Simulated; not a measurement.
We consider zinc-blende AlAs, described by r²SCANh (PAW).

Run with plane-wave cutoff 520 eV, 8×8×8 k mesh, Fermi–Dirac smearing 0.01 eV, scalar-relativistic PAW data made under PBE.

Energies at three volumes about the minimum:

```
V (Å³/atom)  E − E_lowest (meV/atom)
-----------  -----------------------
22.183                          3.44
22.955                          0.00
23.320                          2.77
```

Q: Fit a parabola by hand: where is the minimum, what lattice constant follows, and what is the bulk modulus?

A: Slopes: (0.00 − 3.44)/(22.955 − 22.183) = -4.456 and (2.77 − 0.00)/(23.320 − 22.955) = 7.589 meV/Å³. Curvature E″ = 2 × (7.589 − (-4.456))/(23.320 − 22.183) = 21.187 meV/Å⁶. From the middle of the first interval, the slope vanishes at V0 = 22.5690 − (-4.456)/21.187 = 22.779 Å³/atom. B = V0 E″ = 22.779 × 21.187 meV/Å³ × 0.1602 GPa per meV/Å³ = 77.3 GPa. With 8 atoms in the cube, a = (8 × 22.779)^(1/3) = 5.669 Å. The full Birch–Murnaghan fit to all volumes gives V0 = 22.767 Å³/atom and B0 = 78.0 GPa.

Measured, for comparison: bulk modulus 75 GPa (0 K value with the zero-point phonon effect removed; as tabulated in Mejia-Rodriguez and Trickey (2018), arXiv:1807.09216); lattice constant a 5.649 Å (static lattice: zero-point anharmonic expansion removed; as tabulated in Mejia-Rodriguez and Trickey (2018), arXiv:1807.09216). Computed (rounded) less measured: bulk modulus +4 %.
